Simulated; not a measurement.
NiBr₂ in space group R-3m (No. 166; Ni on 3a, Br on 6c), the unnamed program at the PBE level (PAW), all energies at zero smearing, with the estimated change up to a 700 eV cutoff added, with one set of potentials and settings (totals compare only within such a set). Cell of 3 atoms (1 Ni, 2 Br): -11407.277 eV.

```
element                             reference phase  E (eV/atom)
-------  ------------------------------------------  -----------
Ni       Fm-3m, 1 atoms in the cell, spin-polarised   -5839.7239
Br                        Cmce, 4 atoms in the cell   -2783.1821
```

Formation energy per atom, worked out: (-11407.277 − 1×(-5839.7239) − 2×(-2783.1821))/3 = -0.396 eV/atom (-38 kJ per mol of atoms), at 0 K, without zero-point energy or fitted corrections.

Measured, for comparison: ΔH_f (eV/atom) -0.74 [room temperature; 298 K; as given in Amanda Wang, Ryan Kingsbury, Matthew McDermott et al., Scientific Reports (2021), doi:10.1038/s41598-021-94550-5] against -0.40. The calculation is for a static lattice.

The workflow started from an entry of the Crystallography Open Database (COD). Its standing as an ambient phase is unchecked. The cell was relaxed with PBE under the symmetry of its start; its stability against distortions is not shown here. Spin order of the final state: ferromagnetic, chosen from 4 collinear starts compared on coarse meshes (ties went to the first, and starts can fall back to one state), not a proven ground state. The volume lies over 15 % above that of the usual cell of this phase: another minimum, or an error of the functional. No Hubbard U is applied. A crystal of weakly bound layers computed without a dispersion correction: the cell and the soft elastic constants depend strongly on that. The references are the lowest solids computed at this level, not always the standard phases.

Potentials: the later of the program's two PAW sets.
